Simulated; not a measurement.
**CHO (doublet): PBE, BLYP, r2SCAN, B97M-V, PBE0, B3LYP, wB97M-V, B2PLYP over vertical spin and charge gaps, def2-QZVPP**

How well do these functionals follow the top wave-function level for CHO (doublet) over vertical spin and charge gaps?

The runs use an electronic-structure code, Gaussian basis; def2-QZVPP, all electrons in the functionals, frozen cores in the correlation of double hybrids and RPA.

To be run: PBE, BLYP, r2SCAN, B97M-V, PBE0, B3LYP, wB97M-V, B2PLYP, at charge 0, doublet; charge 0, quartet; charge 1, singlet; charge 1, triplet.

2 further runs of the same task are left out: 2 set aside as unsound or not needed.

**1. What is computed**

The geometry is a PBE0/def2-TZVP stationary point (not a proven minimum).

3 atoms, charge 0, spin multiplicity 2.

Atoms are counted from 1 here; the program's logs count them from 0.

Bond lengths: O1–C2 1.169 Å, C2–H3 1.125 Å. Angles: O1–C2–H3 124.8°.

No dispersion term is added; B97M-V, wB97M-V hold VV10 nonlocal correlation. B3LYP takes the VWN-RPA correlation.

The geometry shown and the zero of energy belong to the point charge 0, doublet. The yardstick, UCCSD(T), and other wave-function levels (R restricted, U unrestricted, valence and pair active spaces) come from earlier runs.

**2. PBE, charge 0, doublet**

Input file in.yaml:

```yaml
crystal:
  periodic: [false, false, false]
  atoms:
    - {symbol: O, position_ang: [0.000000, 0.074551, 0.542472]}
    - {symbol: C, position_ang: [0.000000, -0.152157, -0.604077]}
    - {symbol: H, position_ang: [0.000000, 0.629740, -1.412618]}
basis:
  gaussian: {orbitals: "def2-QZVPP.json"}
magnetization: {spin_polarized: true, initial_magnetization: 1}
hamiltonian: {xc: {name: PBE}}
output: {orbitals: {seedname: orbitals}}
```

Command:

```bash
$ dft run in.yaml --threads 1 --pin off --events-out ev --progress --plain --max-ram 2393MiB
```

Log, shortened:

```text
Functional definition: PBE
  name "PBE"
  cite "Perdew, Burke & Ernzerhof, Phys. Rev. Lett. 77, 3865 (1996) doi:10.1103/PhysRevLett.77.3865"
  parent pbe
[...]
411 factors; their error is unknown
[...]
mean field -3096.18122538 eV, -113.7825613656 hartree, gradient 4.1e-5 eV, S^2 0.752362; 0 other end points of the search recorded, 0 dependent functions left out
reference -3096.18125767 eV, -113.7825625523 hartree; 8, 7 occupied and 136, 137 virtual orbitals, 411 factors
Total energy: -3096.18125767 eV, -113.7825625523 hartree
```

Run time: 1.5 s. Hardware: 1 thread of Arm Neoverse V2, shared host.

From the report: ⟨S²⟩ of the determinant 0.752 (pure doublet: 0.75).

**3. PBE, charge 0, quartet**

Edit in.yaml of step 2 so:

```diff
@@ -8,3 +8,3 @@
   gaussian: {orbitals: "def2-QZVPP.json"}
-magnetization: {spin_polarized: true, initial_magnetization: 1}
+magnetization: {spin_polarized: true, initial_magnetization: 3}
 hamiltonian: {xc: {name: PBE}}
```

The command is unchanged.

Log, shortened:

```text
Functional definition: PBE
  name "PBE"
  cite "Perdew, Burke & Ernzerhof, Phys. Rev. Lett. 77, 3865 (1996) doi:10.1103/PhysRevLett.77.3865"
  parent pbe
[...]
411 factors; their error is unknown
[...]
mean field -3089.67700272 eV, -113.5435355916 hartree, gradient 6.6e-6 eV, S^2 3.753602; 4 other end points of the search recorded, 0 dependent functions left out
reference -3089.67703616 eV, -113.5435368207 hartree; 9, 6 occupied and 135, 138 virtual orbitals, 411 factors
Total energy: -3089.67703616 eV, -113.5435368207 hartree
```

Wall time 3.5 s (1 thread of Arm Neoverse V2, shared host).

From the report: ⟨S²⟩ of the determinant 3.754 (pure quartet: 3.75).

From charge 0, doublet: +627.6 kJ/mol.

**4. PBE, charge 1, singlet**

Edit in.yaml of step 3 so:

```diff
@@ -8,3 +8,4 @@
   gaussian: {orbitals: "def2-QZVPP.json"}
-magnetization: {spin_polarized: true, initial_magnetization: 3}
+total_charge: 1
+magnetization: {spin_polarized: true, initial_magnetization: 0}
 hamiltonian: {xc: {name: PBE}}
```

The command is unchanged.

Log, shortened:

```text
Functional definition: PBE
  name "PBE"
  cite "Perdew, Burke & Ernzerhof, Phys. Rev. Lett. 77, 3865 (1996) doi:10.1103/PhysRevLett.77.3865"
  parent pbe
[...]
411 factors; their error is unknown
[...]
mean field -3086.76295419 eV, -113.4364462832 hartree, gradient 6.0e-5 eV, S^2 0.000000; 0 other end points of the search recorded, 0 dependent functions left out
reference -3086.76297702 eV, -113.4364471224 hartree; 7, 7 occupied and 137, 137 virtual orbitals, 411 factors
Total energy: -3086.76297702 eV, -113.4364471224 hartree
```

Wall time 1.8 s (1 thread of Arm Neoverse V2, shared host).

From the report: ⟨S²⟩ of the determinant 0.000 (pure singlet: 0.00).

From charge 0, doublet: +908.7 kJ/mol.

**5. PBE, charge 1, triplet**

Edit in.yaml of step 4 so:

```diff
@@ -9,3 +9,3 @@
 total_charge: 1
-magnetization: {spin_polarized: true, initial_magnetization: 0}
+magnetization: {spin_polarized: true, initial_magnetization: 2}
 hamiltonian: {xc: {name: PBE}}
```

Same command.

Log, shortened:

```text
Functional definition: PBE
  name "PBE"
  cite "Perdew, Burke & Ernzerhof, Phys. Rev. Lett. 77, 3865 (1996) doi:10.1103/PhysRevLett.77.3865"
  parent pbe
[...]
411 factors; their error is unknown
[...]
mean field -3081.81899148 eV, -113.2547590049 hartree, gradient 1.4e-5 eV, S^2 2.002462; 4 other end points of the search recorded, 0 dependent functions left out
reference -3081.81902020 eV, -113.2547600603 hartree; 8, 6 occupied and 136, 138 virtual orbitals, 411 factors
Total energy: -3081.81902020 eV, -113.2547600603 hartree
```

Run time: 3.2 s. Hardware: 1 thread of Arm Neoverse V2, shared host.

From the report: ⟨S²⟩ of the determinant 2.002 (pure triplet: 2.00).

From charge 0, doublet: +1385.7 kJ/mol.

**6. BLYP, charge 0, doublet**

Edit in.yaml of step 5 so:

```diff
@@ -8,5 +8,3 @@
   gaussian: {orbitals: "def2-QZVPP.json"}
-total_charge: 1
-magnetization: {spin_polarized: true, initial_magnetization: 2}
-hamiltonian: {xc: {name: PBE}}
-output: {orbitals: {seedname: orbitals}}
+magnetization: {spin_polarized: true, initial_magnetization: 1}
+hamiltonian: {xc: {name: BLYP}}
```

Same command.

Log, shortened:

```text
Functional definition: BLYP
  name "BLYP"
  cite "Becke, Phys. Rev. A 38, 3098 (1988) doi:10.1103/PhysRevA.38.3098"
  cite "Lee, Yang & Parr, Phys. Rev. B 37, 785 (1988) doi:10.1103/PhysRevB.37.785"
[...]
411 factors; their error is unknown
[...]
mean field -3099.22001124 eV, -113.8942346863 hartree, gradient 5.6e-5 eV, S^2 0.752331; 0 other end points of the search recorded, 0 dependent functions left out
reference -3099.22025944 eV, -113.8942438073 hartree; 8, 7 occupied and 136, 137 virtual orbitals, 411 factors
Total energy: -3099.22025944 eV, -113.8942438073 hartree
```

It took 1.7 s on 1 thread of Arm Neoverse V2, shared host.

From the report: ⟨S²⟩ of the determinant 0.752 (pure doublet: 0.75).

**7. BLYP, charge 0, quartet**

Edit in.yaml of step 6 so:

```diff
@@ -8,3 +8,3 @@
   gaussian: {orbitals: "def2-QZVPP.json"}
-magnetization: {spin_polarized: true, initial_magnetization: 1}
+magnetization: {spin_polarized: true, initial_magnetization: 3}
 hamiltonian: {xc: {name: BLYP}}
```

Launched as before.

Log, shortened:

```text
Functional definition: BLYP
  name "BLYP"
  cite "Becke, Phys. Rev. A 38, 3098 (1988) doi:10.1103/PhysRevA.38.3098"
  cite "Lee, Yang & Parr, Phys. Rev. B 37, 785 (1988) doi:10.1103/PhysRevB.37.785"
[...]
411 factors; their error is unknown
[...]
mean field -3092.60093009 eV, -113.6509879405 hartree, gradient 5.9e-6 eV, S^2 3.753719; 4 other end points of the search recorded, 0 dependent functions left out
reference -3092.60117068 eV, -113.6509967820 hartree; 9, 6 occupied and 135, 138 virtual orbitals, 411 factors
Total energy: -3092.60117068 eV, -113.6509967820 hartree
```

Wall time 3.4 s (1 thread of Arm Neoverse V2, shared host).

From the report: ⟨S²⟩ of the determinant 3.754 (pure quartet: 3.75).

From charge 0, doublet: +638.6 kJ/mol.

**8. BLYP, charge 1, singlet**

Edit in.yaml of step 7 so:

```diff
@@ -8,3 +8,4 @@
   gaussian: {orbitals: "def2-QZVPP.json"}
-magnetization: {spin_polarized: true, initial_magnetization: 3}
+total_charge: 1
+magnetization: {spin_polarized: true, initial_magnetization: 0}
 hamiltonian: {xc: {name: BLYP}}
```

The command is unchanged.

Log, shortened:

```text
Functional definition: BLYP
  name "BLYP"
  cite "Becke, Phys. Rev. A 38, 3098 (1988) doi:10.1103/PhysRevA.38.3098"
  cite "Lee, Yang & Parr, Phys. Rev. B 37, 785 (1988) doi:10.1103/PhysRevB.37.785"
[...]
411 factors; their error is unknown
[...]
mean field -3089.85823005 eV, -113.5501955731 hartree, gradient 1.9e-5 eV, S^2 0.000000; 0 other end points of the search recorded, 0 dependent functions left out
reference -3089.85842806 eV, -113.5502028498 hartree; 7, 7 occupied and 137, 137 virtual orbitals, 411 factors
Total energy: -3089.85842806 eV, -113.5502028498 hartree
```

Run time: 1.8 s. Hardware: 1 thread of Arm Neoverse V2, shared host.

From the report: ⟨S²⟩ of the determinant 0.000 (pure singlet: 0.00).

From charge 0, doublet: +903.3 kJ/mol.

**9. BLYP, charge 1, triplet**

Edit in.yaml of step 8 so:

```diff
@@ -9,3 +9,3 @@
 total_charge: 1
-magnetization: {spin_polarized: true, initial_magnetization: 0}
+magnetization: {spin_polarized: true, initial_magnetization: 2}
 hamiltonian: {xc: {name: BLYP}}
```

Launched as before.

Log, shortened:

```text
Functional definition: BLYP
  name "BLYP"
  cite "Becke, Phys. Rev. A 38, 3098 (1988) doi:10.1103/PhysRevA.38.3098"
  cite "Lee, Yang & Parr, Phys. Rev. B 37, 785 (1988) doi:10.1103/PhysRevB.37.785"
[...]
411 factors; their error is unknown
[...]
mean field -3084.89901880 eV, -113.3679479211 hartree, gradient 3.3e-5 eV, S^2 2.002295; 4 other end points of the search recorded, 0 dependent functions left out
reference -3084.89923353 eV, -113.3679558124 hartree; 8, 6 occupied and 136, 138 virtual orbitals, 411 factors
Total energy: -3084.89923353 eV, -113.3679558124 hartree
```

Wall time 3.7 s (1 thread of Arm Neoverse V2, shared host).

From the report: ⟨S²⟩ of the determinant 2.002 (pure triplet: 2.00).

From charge 0, doublet: +1381.8 kJ/mol.

**10. r2SCAN, charge 0, doublet**

Edit in.yaml of step 9 so:

```diff
@@ -8,4 +8,3 @@
   gaussian: {orbitals: "def2-QZVPP.json"}
-total_charge: 1
-magnetization: {spin_polarized: true, initial_magnetization: 2}
-hamiltonian: {xc: {name: BLYP}}
+magnetization: {spin_polarized: true, initial_magnetization: 1}
+hamiltonian: {xc: {name: r2SCAN}}
```

The command is unchanged.

Log, shortened:

```text
Functional definition: r2SCAN
  name "r2SCAN"
  cite "Furness, Kaplan, Ning, Perdew & Sun, J. Phys. Chem. Lett. 11, 8208 (2020) doi:10.1021/acs.jpclett.0c02405"
  cite "Furness, Kaplan, Ning, Perdew & Sun, J. Phys. Chem. Lett. 11, 9248 (2020) doi:10.1021/acs.jpclett.0c03077"
  parent r2scan
[...]
411 factors; their error is unknown
[...]
mean field -3097.95544988 eV, -113.8477629135 hartree, gradient 7.8e-5 eV, S^2 0.754782; 0 other end points of the search recorded, 0 dependent functions left out
reference -3097.95546139 eV, -113.8477633364 hartree; 8, 7 occupied and 136, 137 virtual orbitals, 411 factors
Total energy: -3097.95546139 eV, -113.8477633364 hartree
```

Wall time 2.7 s (1 thread of Arm Neoverse V2, shared host).

From the report: ⟨S²⟩ of the determinant 0.755 (pure doublet: 0.75).

**11. r2SCAN, charge 0, quartet**

Edit in.yaml of step 10 so:

```diff
@@ -8,3 +8,3 @@
   gaussian: {orbitals: "def2-QZVPP.json"}
-magnetization: {spin_polarized: true, initial_magnetization: 1}
+magnetization: {spin_polarized: true, initial_magnetization: 3}
 hamiltonian: {xc: {name: r2SCAN}}
```

The command is unchanged.

Log, shortened:

```text
Functional definition: r2SCAN
  name "r2SCAN"
  cite "Furness, Kaplan, Ning, Perdew & Sun, J. Phys. Chem. Lett. 11, 8208 (2020) doi:10.1021/acs.jpclett.0c02405"
  cite "Furness, Kaplan, Ning, Perdew & Sun, J. Phys. Chem. Lett. 11, 9248 (2020) doi:10.1021/acs.jpclett.0c03077"
  parent r2scan
[...]
411 factors; their error is unknown
[...]
mean field -3091.81825282 eV, -113.6222250814 hartree, gradient 1.5e-5 eV, S^2 3.757070; 1 other end points of the search recorded, 0 dependent functions left out
reference -3091.81826466 eV, -113.6222255167 hartree; 9, 6 occupied and 135, 138 virtual orbitals, 411 factors
Total energy: -3091.81826466 eV, -113.6222255167 hartree
```

Run time: 3.5 s. Hardware: 1 thread of Arm Neoverse V2, shared host.

From the report: ⟨S²⟩ of the determinant 3.757 (pure quartet: 3.75).

From charge 0, doublet: +592.1 kJ/mol.

**12. r2SCAN, charge 1, singlet**

Edit in.yaml of step 11 so:

```diff
@@ -8,3 +8,4 @@
   gaussian: {orbitals: "def2-QZVPP.json"}
-magnetization: {spin_polarized: true, initial_magnetization: 3}
+total_charge: 1
+magnetization: {spin_polarized: true, initial_magnetization: 0}
 hamiltonian: {xc: {name: r2SCAN}}
```

Launched as before.

Log, shortened:

```text
Functional definition: r2SCAN
  name "r2SCAN"
  cite "Furness, Kaplan, Ning, Perdew & Sun, J. Phys. Chem. Lett. 11, 8208 (2020) doi:10.1021/acs.jpclett.0c02405"
  cite "Furness, Kaplan, Ning, Perdew & Sun, J. Phys. Chem. Lett. 11, 9248 (2020) doi:10.1021/acs.jpclett.0c03077"
  parent r2scan
[...]
411 factors; their error is unknown
[...]
mean field -3088.34044519 eV, -113.4944180085 hartree, gradient 3.4e-5 eV, S^2 0.000000; 0 other end points of the search recorded, 0 dependent functions left out
reference -3088.34045179 eV, -113.4944182508 hartree; 7, 7 occupied and 137, 137 virtual orbitals, 411 factors
Total energy: -3088.34045179 eV, -113.4944182508 hartree
```

Wall time 2.9 s (1 thread of Arm Neoverse V2, shared host).

From the report: ⟨S²⟩ of the determinant 0.000 (pure singlet: 0.00).

From charge 0, doublet: +927.7 kJ/mol.

**13. r2SCAN, charge 1, triplet**

Edit in.yaml of step 12 so:

```diff
@@ -9,3 +9,3 @@
 total_charge: 1
-magnetization: {spin_polarized: true, initial_magnetization: 0}
+magnetization: {spin_polarized: true, initial_magnetization: 2}
 hamiltonian: {xc: {name: r2SCAN}}
```

The command is unchanged.

Log, shortened:

```text
Functional definition: r2SCAN
  name "r2SCAN"
  cite "Furness, Kaplan, Ning, Perdew & Sun, J. Phys. Chem. Lett. 11, 8208 (2020) doi:10.1021/acs.jpclett.0c02405"
  cite "Furness, Kaplan, Ning, Perdew & Sun, J. Phys. Chem. Lett. 11, 9248 (2020) doi:10.1021/acs.jpclett.0c03077"
  parent r2scan
[...]
411 factors; their error is unknown
[...]
mean field -3083.84648492 eV, -113.3292680147 hartree, gradient 1.8e-5 eV, S^2 2.004694; 1 other end points of the search recorded, 0 dependent functions left out
reference -3083.84649344 eV, -113.3292683275 hartree; 8, 6 occupied and 136, 138 virtual orbitals, 411 factors
Total energy: -3083.84649344 eV, -113.3292683275 hartree
```

Wall time 3.7 s (1 thread of Arm Neoverse V2, shared host).

From the report: ⟨S²⟩ of the determinant 2.005 (pure triplet: 2.00).

From charge 0, doublet: +1361.3 kJ/mol.

**14. B97M-V, charge 0, doublet**

Edit in.yaml of step 13 so:

```diff
@@ -8,4 +8,3 @@
   gaussian: {orbitals: "def2-QZVPP.json"}
-total_charge: 1
-magnetization: {spin_polarized: true, initial_magnetization: 2}
-hamiltonian: {xc: {name: r2SCAN}}
+magnetization: {spin_polarized: true, initial_magnetization: 1}
+hamiltonian: {xc: {name: B97M-V}}
```

The command is unchanged.

Log, shortened:

```text
Functional definition: B97M-V
  name "B97M-V"
  cite "Mardirossian & Head-Gordon, J. Chem. Phys. 142, 074111 (2015) doi:10.1063/1.4907719"
  cite "Becke, J. Chem. Phys. 107, 8554 (1997) doi:10.1063/1.475007"
  cite "Vydrov & Van Voorhis, J. Chem. Phys. 133, 244103 (2010) doi:10.1063/1.3521275"
  # Of w^i u^j: cxij and so on, Table III.
[...]
  gx(w, u) = cx00 + cx01*u + cx02*u^2 + (cx10 + cx11*u)*w
[...]
  gos(w, u) = cos00 + cos01*u + cos03*u^3 + cos10*w + cos32*w^3*u^2
[...]
      + integral(e_c_pw_mod_opposite_spin*gos(b97_w_opposite, b97_u_opposite)) + vv10(b, c)
411 factors; their error is unknown
[...]
mean field -3098.87465152 eV, -113.8815429506 hartree, gradient 2.1e-5 eV, S^2 0.753541; 0 other end points of the search recorded, 0 dependent functions left out
reference -3098.87469829 eV, -113.8815446695 hartree; 8, 7 occupied and 136, 137 virtual orbitals, 411 factors
Total energy: -3098.87469829 eV, -113.8815446695 hartree
```

Wall time 4.9 s (1 thread of Arm Neoverse V2, shared host).

From the report: ⟨S²⟩ of the determinant 0.754 (pure doublet: 0.75).

**15. B97M-V, charge 0, quartet**

Edit in.yaml of step 14 so:

```diff
@@ -8,3 +8,3 @@
   gaussian: {orbitals: "def2-QZVPP.json"}
-magnetization: {spin_polarized: true, initial_magnetization: 1}
+magnetization: {spin_polarized: true, initial_magnetization: 3}
 hamiltonian: {xc: {name: B97M-V}}
```

Same command.

Log, shortened:

```text
Functional definition: B97M-V
  name "B97M-V"
  cite "Mardirossian & Head-Gordon, J. Chem. Phys. 142, 074111 (2015) doi:10.1063/1.4907719"
  cite "Becke, J. Chem. Phys. 107, 8554 (1997) doi:10.1063/1.475007"
  cite "Vydrov & Van Voorhis, J. Chem. Phys. 133, 244103 (2010) doi:10.1063/1.3521275"
  # Of w^i u^j: cxij and so on, Table III.
[...]
  gx(w, u) = cx00 + cx01*u + cx02*u^2 + (cx10 + cx11*u)*w
[...]
  gos(w, u) = cos00 + cos01*u + cos03*u^3 + cos10*w + cos32*w^3*u^2
[...]
      + integral(e_c_pw_mod_opposite_spin*gos(b97_w_opposite, b97_u_opposite)) + vv10(b, c)
411 factors; their error is unknown
[...]
mean field -3092.55259988 eV, -113.6492118383 hartree, gradient 6.6e-6 eV, S^2 3.757014; 1 other end points of the search recorded, 0 dependent functions left out
reference -3092.55264839 eV, -113.6492136207 hartree; 9, 6 occupied and 135, 138 virtual orbitals, 411 factors
Total energy: -3092.55264839 eV, -113.6492136207 hartree
```

Run time: 11 s. Hardware: 1 thread of Arm Neoverse V2, shared host.

From the report: ⟨S²⟩ of the determinant 3.757 (pure quartet: 3.75).

From charge 0, doublet: +610.0 kJ/mol.

**16. B97M-V, charge 1, singlet**

Edit in.yaml of step 15 so:

```diff
@@ -8,3 +8,4 @@
   gaussian: {orbitals: "def2-QZVPP.json"}
-magnetization: {spin_polarized: true, initial_magnetization: 3}
+total_charge: 1
+magnetization: {spin_polarized: true, initial_magnetization: 0}
 hamiltonian: {xc: {name: B97M-V}}
```

Same command.

Log, shortened:

```text
Functional definition: B97M-V
  name "B97M-V"
  cite "Mardirossian & Head-Gordon, J. Chem. Phys. 142, 074111 (2015) doi:10.1063/1.4907719"
  cite "Becke, J. Chem. Phys. 107, 8554 (1997) doi:10.1063/1.475007"
  cite "Vydrov & Van Voorhis, J. Chem. Phys. 133, 244103 (2010) doi:10.1063/1.3521275"
  # Of w^i u^j: cxij and so on, Table III.
[...]
  gx(w, u) = cx00 + cx01*u + cx02*u^2 + (cx10 + cx11*u)*w
[...]
  gos(w, u) = cos00 + cos01*u + cos03*u^3 + cos10*w + cos32*w^3*u^2
[...]
      + integral(e_c_pw_mod_opposite_spin*gos(b97_w_opposite, b97_u_opposite)) + vv10(b, c)
411 factors; their error is unknown
[...]
mean field -3089.32911101 eV, -113.5307508071 hartree, gradient 1.9e-5 eV, S^2 0.000000; 0 other end points of the search recorded, 0 dependent functions left out
reference -3089.32914216 eV, -113.5307519517 hartree; 7, 7 occupied and 137, 137 virtual orbitals, 411 factors
Total energy: -3089.32914216 eV, -113.5307519517 hartree
```

Wall time 9.5 s (1 thread of Arm Neoverse V2, shared host).

From the report: ⟨S²⟩ of the determinant 0.000 (pure singlet: 0.00).

From charge 0, doublet: +921.0 kJ/mol.

**17. B97M-V, charge 1, triplet**

Edit in.yaml of step 16 so:

```diff
@@ -9,3 +9,3 @@
 total_charge: 1
-magnetization: {spin_polarized: true, initial_magnetization: 0}
+magnetization: {spin_polarized: true, initial_magnetization: 2}
 hamiltonian: {xc: {name: B97M-V}}
```

Launched as before.

Log, shortened:

```text
Functional definition: B97M-V
  name "B97M-V"
  cite "Mardirossian & Head-Gordon, J. Chem. Phys. 142, 074111 (2015) doi:10.1063/1.4907719"
  cite "Becke, J. Chem. Phys. 107, 8554 (1997) doi:10.1063/1.475007"
  cite "Vydrov & Van Voorhis, J. Chem. Phys. 133, 244103 (2010) doi:10.1063/1.3521275"
  # Of w^i u^j: cxij and so on, Table III.
[...]
  gx(w, u) = cx00 + cx01*u + cx02*u^2 + (cx10 + cx11*u)*w
[...]
  gos(w, u) = cos00 + cos01*u + cos03*u^3 + cos10*w + cos32*w^3*u^2
[...]
      + integral(e_c_pw_mod_opposite_spin*gos(b97_w_opposite, b97_u_opposite)) + vv10(b, c)
411 factors; their error is unknown
[...]
mean field -3084.63998682 eV, -113.3584286717 hartree, gradient 2.4e-5 eV, S^2 2.003950; 1 other end points of the search recorded, 0 dependent functions left out
reference -3084.64002640 eV, -113.3584301260 hartree; 8, 6 occupied and 136, 138 virtual orbitals, 411 factors
Total energy: -3084.64002640 eV, -113.3584301260 hartree
```

It took 11 s on 1 thread of Arm Neoverse V2, shared host.

From the report: ⟨S²⟩ of the determinant 2.004 (pure triplet: 2.00).

From charge 0, doublet: +1373.4 kJ/mol.

**18. PBE0, charge 0, doublet**

Edit in.yaml of step 17 so:

```diff
@@ -8,4 +8,4 @@
   gaussian: {orbitals: "def2-QZVPP.json"}
-total_charge: 1
-magnetization: {spin_polarized: true, initial_magnetization: 2}
-hamiltonian: {xc: {name: B97M-V}}
+magnetization: {spin_polarized: true, initial_magnetization: 1}
+hamiltonian: {xc: {name: PBE0}}
+output: {orbitals: {seedname: orbitals}}
```

The command is unchanged.

Log, shortened:

```text
Functional definition: PBE0
  name "PBE0"
  cite "Adamo & Barone, J. Chem. Phys. 110, 6158 (1999) doi:10.1063/1.478522"
  cite "Perdew, Burke & Ernzerhof, Phys. Rev. Lett. 77, 3865 (1996) doi:10.1103/PhysRevLett.77.3865"
  parent pbe
[...]
411 factors; their error is unknown
[...]
mean field -3096.05875746 eV, -113.7780607525 hartree, gradient 4.9e-5 eV, S^2 0.754143; 0 other end points of the search recorded, 0 dependent functions left out
reference -3096.05878114 eV, -113.7780616228 hartree; 8, 7 occupied and 136, 137 virtual orbitals, 411 factors
Total energy: -3096.05878114 eV, -113.7780616228 hartree
```

Wall time 1.6 s (1 thread of Arm Neoverse V2, shared host).

From the report: ⟨S²⟩ of the determinant 0.754 (pure doublet: 0.75).

**19. PBE0, charge 0, quartet**

Edit in.yaml of step 18 so:

```diff
@@ -8,3 +8,3 @@
   gaussian: {orbitals: "def2-QZVPP.json"}
-magnetization: {spin_polarized: true, initial_magnetization: 1}
+magnetization: {spin_polarized: true, initial_magnetization: 3}
 hamiltonian: {xc: {name: PBE0}}
```

Launched as before.

Log, shortened:

```text
Functional definition: PBE0
  name "PBE0"
  cite "Adamo & Barone, J. Chem. Phys. 110, 6158 (1999) doi:10.1063/1.478522"
  cite "Perdew, Burke & Ernzerhof, Phys. Rev. Lett. 77, 3865 (1996) doi:10.1103/PhysRevLett.77.3865"
  parent pbe
[...]
411 factors; their error is unknown
[...]
mean field -3089.86250597 eV, -113.5503527104 hartree, gradient 1.7e-5 eV, S^2 3.755273; 1 other end points of the search recorded, 0 dependent functions left out
reference -3089.86253112 eV, -113.5503536346 hartree; 9, 6 occupied and 135, 138 virtual orbitals, 411 factors
Total energy: -3089.86253112 eV, -113.5503536346 hartree
```

Wall time 3.6 s (1 thread of Arm Neoverse V2, shared host).

From the report: ⟨S²⟩ of the determinant 3.755 (pure quartet: 3.75).

From charge 0, doublet: +597.8 kJ/mol.

(Part 1 of 2 ends here.)
